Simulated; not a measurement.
**CH4Si (singlet): B3LYP, r2SCAN0, wB97M-V over a scan of the scale of all distances, cc-pVDZ**

How well do these functionals follow the top wave-function level for CH4Si (singlet) over a scan of the scale of all distances?

The runs use an electronic-structure code, Gaussian basis; cc-pVDZ, all electrons in the functionals.

To be run: B3LYP, r2SCAN0, wB97M-V, at 0.892; 1.000; 1.122; 1.317; 1.514; 1.744; 2.032; 2.407.

21 further runs of the same task are left out: 1 for a mislabelled method, 18 that didn't finish, 2 set aside as unsound or not needed.

## 1. What is computed

The geometry derives from a PBE0/def2-TZVP stationary point (not a proven minimum). All distances are scaled together.

6 atoms, charge 0, spin multiplicity 1.

Atoms are counted from 1 here; the program's logs count them from 0.

Bond lengths: Si1–C2 1.906 Å, Si1–H3 1.659 Å, Si1–H4 1.659 Å, C2–H5 1.216 Å, C2–H6 1.216 Å. Angles: C2–Si1–H3 122.7°, C2–Si1–H4 122.7°, H3–Si1–H4 114.7°, Si1–C2–H5 122.2°, Si1–C2–H6 122.2°, H5–C2–H6 115.7°.

No dispersion term is added; wB97M-V holds VV10 nonlocal correlation. B3LYP takes the VWN-RPA correlation.

The geometry shown and the zero of energy belong to the point 1.122. The yardstick, RCCSDT(Q), and other wave-function levels (R restricted, U unrestricted, valence and pair active spaces) come from earlier runs.

## 2. B3LYP, 0.892

File in.yaml:

```yaml
crystal:
  periodic: [false, false, false]
  atoms:
    - {symbol: Si, position_ang: [0.000000, 0.000000, 0.472661]}
    - {symbol: C, position_ang: [0.000000, 0.000000, -1.042651]}
    - {symbol: H, position_ang: [0.000000, 1.110055, 1.184244]}
    - {symbol: H, position_ang: [0.000000, -1.110055, 1.184244]}
    - {symbol: H, position_ang: [0.000000, 0.818383, -1.557262]}
    - {symbol: H, position_ang: [0.000000, -0.818383, -1.557262]}
basis:
  gaussian: {orbitals: cc-pVDZ}
hamiltonian: {xc: {name: B3LYP}}
```

Run with:

```bash
> dft run in.yaml --threads 1 --pin off --events-out ev --progress --plain --max-ram 2393MiB
```

Standard output (excerpt; [...] marks lines left out):

```text
Functional definition: B3LYP
  name "B3LYP"
  cite "Stephens, Devlin, Chabalowski & Frisch, J. Phys. Chem. 98, 11623 (1994) doi:10.1021/j100096a001"
  cite "Becke, Phys. Rev. A 38, 3098 (1988) doi:10.1103/PhysRevA.38.3098"
  cite "Lee, Yang & Parr, Phys. Rev. B 37, 785 (1988) doi:10.1103/PhysRevB.37.785"
  cite "Vosko, Wilk & Nusair, Can. J. Phys. 58, 1200 (1980) doi:10.1139/p80-159"
[...]
486 factors; integrals over basis functions are off by at most 7.7e-4 eV
[...]
mean field -8976.28682052 eV, -329.8724563084 hartree, gradient 8.4e-6 eV, S^2 0.000000; 0 other end points of the search recorded, 0 dependent functions left out
reference -8976.28701701 eV, -329.8724635293 hartree; 12, 12 occupied and 40, 40 virtual orbitals, 486 factors
Total energy: -8976.28701701 eV, -329.8724635293 hartree
```

It took 0.84 s on 1 thread of Arm Neoverse V1, shared host.

## 3. B3LYP, 1.000

File in.yaml:

```yaml
crystal:
  periodic: [false, false, false]
  atoms:
    - {symbol: Si, position_ang: [0.000000, 0.000000, 0.529889]}
    - {symbol: C, position_ang: [0.000000, 0.000000, -1.168891]}
    - {symbol: H, position_ang: [0.000000, 1.244456, 1.327628]}
    - {symbol: H, position_ang: [0.000000, -1.244456, 1.327628]}
    - {symbol: H, position_ang: [0.000000, 0.917470, -1.745809]}
    - {symbol: H, position_ang: [0.000000, -0.917470, -1.745809]}
basis:
  gaussian: {orbitals: cc-pVDZ}
magnetization: {spin_polarized: true, initial_magnetization: 0}
hamiltonian: {xc: {name: B3LYP}}
```

Same command.

Standard output (excerpt; [...] marks lines left out):

```text
Functional definition: B3LYP
  name "B3LYP"
  cite "Stephens, Devlin, Chabalowski & Frisch, J. Phys. Chem. 98, 11623 (1994) doi:10.1021/j100096a001"
  cite "Becke, Phys. Rev. A 38, 3098 (1988) doi:10.1103/PhysRevA.38.3098"
  cite "Lee, Yang & Parr, Phys. Rev. B 37, 785 (1988) doi:10.1103/PhysRevB.37.785"
  cite "Vosko, Wilk & Nusair, Can. J. Phys. 58, 1200 (1980) doi:10.1139/p80-159"
[...]
488 factors; integrals over basis functions are off by at most 1.2e-3 eV
[...]
mean field -8978.61039527 eV, -329.9578461056 hartree, gradient 1.7e-5 eV, S^2 0.000000; 1 other end points of the search recorded, 0 dependent functions left out
reference -8978.61060393 eV, -329.9578537736 hartree; 12, 12 occupied and 40, 40 virtual orbitals, 488 factors
Total energy: -8978.61060393 eV, -329.9578537736 hartree
```

Run time: 1.6 s. Hardware: 1 thread of Arm Neoverse V1, shared host.

From the report: ⟨S²⟩ of the determinant 0.000 (pure singlet: 0.00).

## 4. B3LYP, 1.122

File in.yaml:

```yaml
crystal:
  periodic: [false, false, false]
  atoms:
    - {symbol: Si, position_ang: [0.000000, 0.000000, 0.594536]}
    - {symbol: C, position_ang: [0.000000, 0.000000, -1.311496]}
    - {symbol: H, position_ang: [0.000000, 1.396280, 1.489599]}
    - {symbol: H, position_ang: [0.000000, -1.396280, 1.489599]}
    - {symbol: H, position_ang: [0.000000, 1.029401, -1.958798]}
    - {symbol: H, position_ang: [0.000000, -1.029401, -1.958798]}
basis:
  gaussian: {orbitals: cc-pVDZ}
magnetization: {spin_polarized: true, initial_magnetization: 0}
hamiltonian: {xc: {name: B3LYP}}
```

Launched as before.

Standard output (excerpt; [...] marks lines left out):

```text
Functional definition: B3LYP
  name "B3LYP"
  cite "Stephens, Devlin, Chabalowski & Frisch, J. Phys. Chem. 98, 11623 (1994) doi:10.1021/j100096a001"
  cite "Becke, Phys. Rev. A 38, 3098 (1988) doi:10.1103/PhysRevA.38.3098"
  cite "Lee, Yang & Parr, Phys. Rev. B 37, 785 (1988) doi:10.1103/PhysRevB.37.785"
  cite "Vosko, Wilk & Nusair, Can. J. Phys. 58, 1200 (1980) doi:10.1139/p80-159"
[...]
492 factors; integrals over basis functions are off by at most 1.2e-3 eV
[...]
mean field -8977.30084112 eV, -329.9097208781 hartree, gradient 2.8e-6 eV, S^2 0.000000; 1 other end points of the search recorded, 0 dependent functions left out
reference -8977.30105593 eV, -329.9097287721 hartree; 12, 12 occupied and 40, 40 virtual orbitals, 492 factors
Total energy: -8977.30105593 eV, -329.9097287721 hartree
```

Wall time 2.4 s (1 thread of Arm Neoverse V1, shared host).

From the report: ⟨S²⟩ of the determinant 0.000 (pure singlet: 0.00).

## 5. B3LYP, 1.317

File in.yaml:

```yaml
crystal:
  periodic: [false, false, false]
  atoms:
    - {symbol: Si, position_ang: [0.000000, 0.000000, 0.697864]}
    - {symbol: C, position_ang: [0.000000, 0.000000, -1.539429]}
    - {symbol: H, position_ang: [0.000000, 1.638949, 1.748486]}
    - {symbol: H, position_ang: [0.000000, -1.638949, 1.748486]}
    - {symbol: H, position_ang: [0.000000, 1.208308, -2.299230]}
    - {symbol: H, position_ang: [0.000000, -1.208308, -2.299230]}
basis:
  gaussian: {orbitals: cc-pVDZ}
magnetization: {spin_polarized: true, initial_magnetization: 0}
hamiltonian: {xc: {name: B3LYP}}
```

Same command.

Standard output (excerpt; [...] marks lines left out):

```text
Functional definition: B3LYP
  name "B3LYP"
  cite "Stephens, Devlin, Chabalowski & Frisch, J. Phys. Chem. 98, 11623 (1994) doi:10.1021/j100096a001"
  cite "Becke, Phys. Rev. A 38, 3098 (1988) doi:10.1103/PhysRevA.38.3098"
  cite "Lee, Yang & Parr, Phys. Rev. B 37, 785 (1988) doi:10.1103/PhysRevB.37.785"
  cite "Vosko, Wilk & Nusair, Can. J. Phys. 58, 1200 (1980) doi:10.1139/p80-159"
[...]
494 factors; integrals over basis functions are off by at most 1.1e-3 eV
[...]
mean field -8972.26159021 eV, -329.7245318231 hartree, gradient 1.3e-5 eV, S^2 0.510235; 4 other end points of the search recorded, 0 dependent functions left out
reference -8972.26181303 eV, -329.7245400113 hartree; 12, 12 occupied and 40, 40 virtual orbitals, 494 factors
Total energy: -8972.26181303 eV, -329.7245400113 hartree
```

Run time: 5.5 s. Hardware: 1 thread of Arm Neoverse V1, shared host.

From the report: ⟨S²⟩ of the determinant 0.510 (pure singlet: 0.00). The determinant is far from a pure spin state, so its energy mixes those of several spin states (harmless only where they are near-degenerate, as at dissociation).

From 1.122: +5.039 eV.

## 6. B3LYP, 1.514

File in.yaml:

```yaml
crystal:
  periodic: [false, false, false]
  atoms:
    - {symbol: Si, position_ang: [0.000000, 0.000000, 0.802252]}
    - {symbol: C, position_ang: [0.000000, 0.000000, -1.769701]}
    - {symbol: H, position_ang: [0.000000, 1.884106, 2.010029]}
    - {symbol: H, position_ang: [0.000000, -1.884106, 2.010029]}
    - {symbol: H, position_ang: [0.000000, 1.389050, -2.643155]}
    - {symbol: H, position_ang: [0.000000, -1.389050, -2.643155]}
basis:
  gaussian: {orbitals: cc-pVDZ}
magnetization: {spin_polarized: true, initial_magnetization: 0}
hamiltonian: {xc: {name: B3LYP}}
```

Launched as before.

Standard output (excerpt; [...] marks lines left out):

```text
Functional definition: B3LYP
  name "B3LYP"
  cite "Stephens, Devlin, Chabalowski & Frisch, J. Phys. Chem. 98, 11623 (1994) doi:10.1021/j100096a001"
  cite "Becke, Phys. Rev. A 38, 3098 (1988) doi:10.1103/PhysRevA.38.3098"
  cite "Lee, Yang & Parr, Phys. Rev. B 37, 785 (1988) doi:10.1103/PhysRevB.37.785"
  cite "Vosko, Wilk & Nusair, Can. J. Phys. 58, 1200 (1980) doi:10.1139/p80-159"
[...]
496 factors; integrals over basis functions are off by at most 1.3e-3 eV
[...]
mean field -8967.69469795 eV, -329.5567016278 hartree, gradient 1.0e-5 eV, S^2 1.108585; 8 other end points of the search recorded, 0 dependent functions left out
reference -8967.69497654 eV, -329.5567118658 hartree; 12, 12 occupied and 40, 40 virtual orbitals, 496 factors
Total energy: -8967.69497654 eV, -329.5567118658 hartree
```

Run time: 11 s. Hardware: 1 thread of Arm Neoverse V1, shared host.

From the report: ⟨S²⟩ of the determinant 1.109 (pure singlet: 0.00). The determinant is far from a pure spin state, so its energy mixes those of several spin states (harmless only where they are near-degenerate, as at dissociation).

From 1.122: +9.606 eV.

## 7. B3LYP, 1.744

File in.yaml:

```yaml
crystal:
  periodic: [false, false, false]
  atoms:
    - {symbol: Si, position_ang: [0.000000, 0.000000, 0.924127]}
    - {symbol: C, position_ang: [0.000000, 0.000000, -2.038546]}
    - {symbol: H, position_ang: [0.000000, 2.170331, 2.315383]}
    - {symbol: H, position_ang: [0.000000, -2.170331, 2.315383]}
    - {symbol: H, position_ang: [0.000000, 1.600068, -3.044691]}
    - {symbol: H, position_ang: [0.000000, -1.600068, -3.044691]}
basis:
  gaussian: {orbitals: cc-pVDZ}
magnetization: {spin_polarized: true, initial_magnetization: 0}
hamiltonian: {xc: {name: B3LYP}}
```

Same command.

Standard output (excerpt; [...] marks lines left out):

```text
Functional definition: B3LYP
  name "B3LYP"
  cite "Stephens, Devlin, Chabalowski & Frisch, J. Phys. Chem. 98, 11623 (1994) doi:10.1021/j100096a001"
  cite "Becke, Phys. Rev. A 38, 3098 (1988) doi:10.1103/PhysRevA.38.3098"
  cite "Lee, Yang & Parr, Phys. Rev. B 37, 785 (1988) doi:10.1103/PhysRevB.37.785"
  cite "Vosko, Wilk & Nusair, Can. J. Phys. 58, 1200 (1980) doi:10.1139/p80-159"
[...]
494 factors; integrals over basis functions are off by at most 1.0e-3 eV
[...]
mean field -8964.04032747 eV, -329.4224059899 hartree, gradient 7.7e-6 eV, S^2 1.541885; 10 other end points of the search recorded, 0 dependent functions left out
reference -8964.04064986 eV, -329.4224178376 hartree; 12, 12 occupied and 40, 40 virtual orbitals, 494 factors
Total energy: -8964.04064986 eV, -329.4224178376 hartree
```

Wall time 11 s (1 thread of Arm Neoverse V1, shared host).

From the report: ⟨S²⟩ of the determinant 1.542 (pure singlet: 0.00). The determinant is far from a pure spin state, so its energy mixes those of several spin states (harmless only where they are near-degenerate, as at dissociation).

From 1.122: +13.260 eV.

## 8. B3LYP, 2.032

File in.yaml:

```yaml
crystal:
  periodic: [false, false, false]
  atoms:
    - {symbol: Si, position_ang: [0.000000, 0.000000, 1.076735]}
    - {symbol: C, position_ang: [0.000000, 0.000000, -2.375186]}
    - {symbol: H, position_ang: [0.000000, 2.528735, 2.697740]}
    - {symbol: H, position_ang: [0.000000, -2.528735, 2.697740]}
    - {symbol: H, position_ang: [0.000000, 1.864299, -3.547484]}
    - {symbol: H, position_ang: [0.000000, -1.864299, -3.547484]}
basis:
  gaussian: {orbitals: cc-pVDZ}
magnetization: {spin_polarized: true, initial_magnetization: 0}
hamiltonian: {xc: {name: B3LYP}}
```

Launched as before.

Standard output (excerpt; [...] marks lines left out):

```text
Functional definition: B3LYP
  name "B3LYP"
  cite "Stephens, Devlin, Chabalowski & Frisch, J. Phys. Chem. 98, 11623 (1994) doi:10.1021/j100096a001"
  cite "Becke, Phys. Rev. A 38, 3098 (1988) doi:10.1103/PhysRevA.38.3098"
  cite "Lee, Yang & Parr, Phys. Rev. B 37, 785 (1988) doi:10.1103/PhysRevB.37.785"
  cite "Vosko, Wilk & Nusair, Can. J. Phys. 58, 1200 (1980) doi:10.1139/p80-159"
[...]
490 factors; integrals over basis functions are off by at most 1.1e-3 eV
[...]
mean field -8961.31568938 eV, -329.3222773869 hartree, gradient 4.2e-6 eV, S^2 2.719817; 33 other end points of the search recorded, 0 dependent functions left out
reference -8961.31606108 eV, -329.3222910463 hartree; 12, 12 occupied and 40, 40 virtual orbitals, 490 factors
Total energy: -8961.31606108 eV, -329.3222910463 hartree
```

Run time: 48 s. Hardware: 1 thread of Arm Neoverse V1, shared host.

From the report: ⟨S²⟩ of the determinant 2.720 (pure singlet: 0.00). The determinant is far from a pure spin state, so its energy mixes those of several spin states (harmless only where they are near-degenerate, as at dissociation).

From 1.122: +15.985 eV.

## 9. B3LYP, 2.407

File in.yaml:

```yaml
crystal:
  periodic: [false, false, false]
  atoms:
    - {symbol: Si, position_ang: [0.000000, 0.000000, 1.275443]}
    - {symbol: C, position_ang: [0.000000, 0.000000, -2.813520]}
    - {symbol: H, position_ang: [0.000000, 2.995406, 3.195601]}
    - {symbol: H, position_ang: [0.000000, -2.995406, 3.195601]}
    - {symbol: H, position_ang: [0.000000, 2.208350, -4.202162]}
    - {symbol: H, position_ang: [0.000000, -2.208350, -4.202162]}
basis:
  gaussian: {orbitals: cc-pVDZ}
magnetization: {spin_polarized: true, initial_magnetization: 0}
hamiltonian: {xc: {name: B3LYP}}
```

Same command.

Standard output (excerpt; [...] marks lines left out):

```text
Functional definition: B3LYP
  name "B3LYP"
  cite "Stephens, Devlin, Chabalowski & Frisch, J. Phys. Chem. 98, 11623 (1994) doi:10.1021/j100096a001"
  cite "Becke, Phys. Rev. A 38, 3098 (1988) doi:10.1103/PhysRevA.38.3098"
  cite "Lee, Yang & Parr, Phys. Rev. B 37, 785 (1988) doi:10.1103/PhysRevB.37.785"
  cite "Vosko, Wilk & Nusair, Can. J. Phys. 58, 1200 (1980) doi:10.1139/p80-159"
[...]
497 factors; integrals over basis functions are off by at most 4.2e-4 eV
[...]
mean field -8959.92670452 eV, -329.2712331347 hartree, gradient 7.8e-6 eV, S^2 3.444405; 21 other end points of the search recorded, 0 dependent functions left out
reference -8959.92713261 eV, -329.2712488668 hartree; 12, 12 occupied and 40, 40 virtual orbitals, 497 factors
Total energy: -8959.92713261 eV, -329.2712488668 hartree
```

Run time: 29 s. Hardware: 1 thread of Arm Neoverse V1, shared host.

From the report: ⟨S²⟩ of the determinant 3.444 (pure singlet: 0.00). The determinant is far from a pure spin state, so its energy mixes those of several spin states (harmless only where they are near-degenerate, as at dissociation).

From 1.122: +17.374 eV.

## 10. r2SCAN0, 0.892

File in.yaml:

```yaml
crystal:
  periodic: [false, false, false]
  atoms:
    - {symbol: Si, position_ang: [0.000000, 0.000000, 0.472661]}
    - {symbol: C, position_ang: [0.000000, 0.000000, -1.042651]}
    - {symbol: H, position_ang: [0.000000, 1.110055, 1.184244]}
    - {symbol: H, position_ang: [0.000000, -1.110055, 1.184244]}
    - {symbol: H, position_ang: [0.000000, 0.818383, -1.557262]}
    - {symbol: H, position_ang: [0.000000, -0.818383, -1.557262]}
basis:
  gaussian: {orbitals: cc-pVDZ}
hamiltonian: {xc: {name: r2SCAN0}}
```

The command is unchanged.

Standard output (excerpt; [...] marks lines left out):

```text
Functional definition: r2SCAN0
  name "r2SCAN0"
  cite "Bursch, Neugebauer, Ehlert & Grimme, J. Chem. Phys. 156, 134105 (2022) doi:10.1063/5.0086040"
  cite "Furness, Kaplan, Ning, Perdew & Sun, J. Phys. Chem. Lett. 11, 8208 (2020) doi:10.1021/acs.jpclett.0c02405"
  cite "Furness, Kaplan, Ning, Perdew & Sun, J. Phys. Chem. Lett. 11, 9248 (2020) doi:10.1021/acs.jpclett.0c03077"
  parent r2scan
[...]
486 factors; integrals over basis functions are off by at most 7.7e-4 eV
[...]
mean field -8973.98842746 eV, -329.7879919215 hartree, gradient 5.2e-5 eV, S^2 0.000000; 0 other end points of the search recorded, 0 dependent functions left out
reference -8973.98843377 eV, -329.7879921532 hartree; 12, 12 occupied and 40, 40 virtual orbitals, 486 factors
Total energy: -8973.98843377 eV, -329.7879921532 hartree
```

Run time: 1.6 s. Hardware: 1 thread of Arm Neoverse V1, shared host.

## 11. r2SCAN0, 1.000

File in.yaml:

```yaml
crystal:
  periodic: [false, false, false]
  atoms:
    - {symbol: Si, position_ang: [0.000000, 0.000000, 0.529889]}
    - {symbol: C, position_ang: [0.000000, 0.000000, -1.168891]}
    - {symbol: H, position_ang: [0.000000, 1.244456, 1.327628]}
    - {symbol: H, position_ang: [0.000000, -1.244456, 1.327628]}
    - {symbol: H, position_ang: [0.000000, 0.917470, -1.745809]}
    - {symbol: H, position_ang: [0.000000, -0.917470, -1.745809]}
basis:
  gaussian: {orbitals: cc-pVDZ}
magnetization: {spin_polarized: true, initial_magnetization: 0}
hamiltonian: {xc: {name: r2SCAN0}}
```

Launched as before.

Standard output (excerpt; [...] marks lines left out):

```text
Functional definition: r2SCAN0
  name "r2SCAN0"
  cite "Bursch, Neugebauer, Ehlert & Grimme, J. Chem. Phys. 156, 134105 (2022) doi:10.1063/5.0086040"
  cite "Furness, Kaplan, Ning, Perdew & Sun, J. Phys. Chem. Lett. 11, 8208 (2020) doi:10.1021/acs.jpclett.0c02405"
  cite "Furness, Kaplan, Ning, Perdew & Sun, J. Phys. Chem. Lett. 11, 9248 (2020) doi:10.1021/acs.jpclett.0c03077"
  parent r2scan
[...]
488 factors; integrals over basis functions are off by at most 1.2e-3 eV
[...]
mean field -8976.23120589 eV, -329.8704125086 hartree, gradient 9.4e-6 eV, S^2 0.000000; 1 other end points of the search recorded, 0 dependent functions left out
reference -8976.23121324 eV, -329.8704127786 hartree; 12, 12 occupied and 40, 40 virtual orbitals, 488 factors
Total energy: -8976.23121324 eV, -329.8704127786 hartree
```

It took 4.3 s on 1 thread of Arm Neoverse V1, shared host.

From the report: ⟨S²⟩ of the determinant 0.000 (pure singlet: 0.00).

## 12. r2SCAN0, 1.122

File in.yaml:

```yaml
crystal:
  periodic: [false, false, false]
  atoms:
    - {symbol: Si, position_ang: [0.000000, 0.000000, 0.594536]}
    - {symbol: C, position_ang: [0.000000, 0.000000, -1.311496]}
    - {symbol: H, position_ang: [0.000000, 1.396280, 1.489599]}
    - {symbol: H, position_ang: [0.000000, -1.396280, 1.489599]}
    - {symbol: H, position_ang: [0.000000, 1.029401, -1.958798]}
    - {symbol: H, position_ang: [0.000000, -1.029401, -1.958798]}
basis:
  gaussian: {orbitals: cc-pVDZ}
magnetization: {spin_polarized: true, initial_magnetization: 0}
hamiltonian: {xc: {name: r2SCAN0}}
```

Same command.

Standard output (excerpt; [...] marks lines left out):

```text
Functional definition: r2SCAN0
  name "r2SCAN0"
  cite "Bursch, Neugebauer, Ehlert & Grimme, J. Chem. Phys. 156, 134105 (2022) doi:10.1063/5.0086040"
  cite "Furness, Kaplan, Ning, Perdew & Sun, J. Phys. Chem. Lett. 11, 8208 (2020) doi:10.1021/acs.jpclett.0c02405"
  cite "Furness, Kaplan, Ning, Perdew & Sun, J. Phys. Chem. Lett. 11, 9248 (2020) doi:10.1021/acs.jpclett.0c03077"
  parent r2scan
[...]
492 factors; integrals over basis functions are off by at most 1.2e-3 eV
[...]
mean field -8974.80622887 eV, -329.8180455687 hartree, gradient 5.9e-5 eV, S^2 0.293623; 3 other end points of the search recorded, 0 dependent functions left out
reference -8974.80623670 eV, -329.8180458566 hartree; 12, 12 occupied and 40, 40 virtual orbitals, 492 factors
Total energy: -8974.80623670 eV, -329.8180458566 hartree
```

Run time: 6.5 s. Hardware: 1 thread of Arm Neoverse V1, shared host.

From the report: ⟨S²⟩ of the determinant 0.294 (pure singlet: 0.00).

## 13. r2SCAN0, 1.317

File in.yaml:

```yaml
crystal:
  periodic: [false, false, false]
  atoms:
    - {symbol: Si, position_ang: [0.000000, 0.000000, 0.697864]}
    - {symbol: C, position_ang: [0.000000, 0.000000, -1.539429]}
    - {symbol: H, position_ang: [0.000000, 1.638949, 1.748486]}
    - {symbol: H, position_ang: [0.000000, -1.638949, 1.748486]}
    - {symbol: H, position_ang: [0.000000, 1.208308, -2.299230]}
    - {symbol: H, position_ang: [0.000000, -1.208308, -2.299230]}
basis:
  gaussian: {orbitals: cc-pVDZ}
magnetization: {spin_polarized: true, initial_magnetization: 0}
hamiltonian: {xc: {name: r2SCAN0}}
```

Launched as before.

Standard output (excerpt; [...] marks lines left out):

```text
Functional definition: r2SCAN0
  name "r2SCAN0"
  cite "Bursch, Neugebauer, Ehlert & Grimme, J. Chem. Phys. 156, 134105 (2022) doi:10.1063/5.0086040"
  cite "Furness, Kaplan, Ning, Perdew & Sun, J. Phys. Chem. Lett. 11, 8208 (2020) doi:10.1021/acs.jpclett.0c02405"
  cite "Furness, Kaplan, Ning, Perdew & Sun, J. Phys. Chem. Lett. 11, 9248 (2020) doi:10.1021/acs.jpclett.0c03077"
  parent r2scan
[...]
494 factors; integrals over basis functions are off by at most 1.1e-3 eV
[...]
mean field -8969.69385861 eV, -329.6301694270 hartree, gradient 2.1e-5 eV, S^2 0.760419; 6 other end points of the search recorded, 0 dependent functions left out
reference -8969.69386740 eV, -329.6301697501 hartree; 12, 12 occupied and 40, 40 virtual orbitals, 494 factors
Total energy: -8969.69386740 eV, -329.6301697501 hartree
```

Wall time 12 s (1 thread of Arm Neoverse V1, shared host).

From the report: ⟨S²⟩ of the determinant 0.760 (pure singlet: 0.00). The determinant is far from a pure spin state, so its energy mixes those of several spin states (harmless only where they are near-degenerate, as at dissociation).

From 1.122: +5.112 eV.

(Part 1 of 3 ends here.)
